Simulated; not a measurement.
bcc Mo: properties by level of theory

Reference values: lattice constant a 3.141 Å (measured, static lattice: zero-point anharmonic expansion removed; as tabulated in Mejia-Rodriguez and Trickey (2018), arXiv:1807.09216); bulk modulus 265 GPa (measured, zero-point energy and finite temperature contributions removed, our sources range from 265 to 278; as tabulated in doi:10.1021/acs.jctc.3c00612).

| level (code) | lattice parameter a (Å) | bulk modulus (GPa) |
|---|---|---|
| PBEsol-D3(BJ) | 3.102 | 297 |
| HSE06-D3(BJ) | 3.099 | 318 |
| PBE0-D3(BJ) | 3.106 | 316 |

Differences from the reference values (errors of the level alone only where the reference is corrected to a static lattice):

```tsv
level	lattice constant a (%)	bulk modulus (%)
PBEsol-D3(BJ)	-1.24	+12.1
HSE06-D3(BJ)	-1.34	+20
PBE0-D3(BJ)	-1.11	+19.2
```

Nearest: lattice constant a, PBE0-D3(BJ); bulk modulus, PBEsol-D3(BJ).

The program's density-functional and Hartree–Fock values are scalar-relativistic unless marked +SOC, with PAW data made under PBE.

Differences are worked out from the printed values.

Static lattice: no zero-point or thermal effects.

The program is a code for electronic structure.
